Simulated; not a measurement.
## How far a parabola holds: energy against volume of rock-salt RbF

We consider rock-salt RbF, described by PBEsol (PAW). Settings: plane-wave cutoff 520 eV, 10×10×10 k mesh, Fermi–Dirac smearing 0.01 eV, scalar-relativistic PAW data made under PBE. The cell has no free parameter but its volume, all volumes share cutoff and mesh, and the runs aren't spin-polarised. Energies are free energies at the run's smearing, counted from the lowest row; static lattice.

| V (Å³/atom) | E (meV/atom) |
|---|---|
| 20.741 | ? |
| 21.182 | 3.45 |
| 21.624 | 0.82 |
| 22.065 | 0.00 |
| 22.506 | 0.78 |
| 22.948 | 2.96 |

Taking a parabola for E over the 5 complete rows: With u = V - 22.1, the rows have u = -0.9180, -0.4760, -0.0350, 0.4060, 0.8480. Least squares gives E = -0.003 + 0.0566·u + 4.1102·u². Residuals (row less fit): 0.041, -0.081, 0.000, 0.083, -0.041; standard error 0.092 (degrees of freedom: 2). The fitted curve has its minimum at V = 22.1, where E = 0.00. Its curvature is d²E/dV² = 2 × 4.1102 meV/Å⁶, so B = V0·d²E/dV² × 0.1602 = 29.1 GPa.

Question: What does the fit predict for E at V = 20.741, and how far is the calculated value from it?

Answer: u = -1.3590, so E = -0.003 + 0.0566 × (-1.3590) + 4.1102 × (-1.3590)² = 7.511 meV/atom. The calculation gives 8.11 meV/atom, 0.599 meV/atom above the prediction (7.4 % of the range of E in the table). The row lies outside the fitted rows, so this is an extrapolation. From the scatter of the fitted rows alone, a prediction at this place has a standard error of 0.217 meV/atom, so the miss is 2.8 times that.

The residuals are curvature that a parabola lacks, not noise. A solid that stiffens under compression and softens on expansion lies above the parabola at the compressed end and under it at the expanded end, as this row does. A third-order Birch-Murnaghan fit to the whole scan has B0 = 29.0 GPa. Only scans are tabulated whose curvature falls smoothly with volume, and where the parabola meets the shown rows within 5 % of their range and misses the end by 0.1 meV or more.

Measured, for comparison: bulk modulus 30.1 GPa (4 K, no zero-point or thermal correction; as tabulated in Doll and Stoll (1998), arXiv:cond-mat/9801031). Computed less measured: bulk modulus -3.7 %.
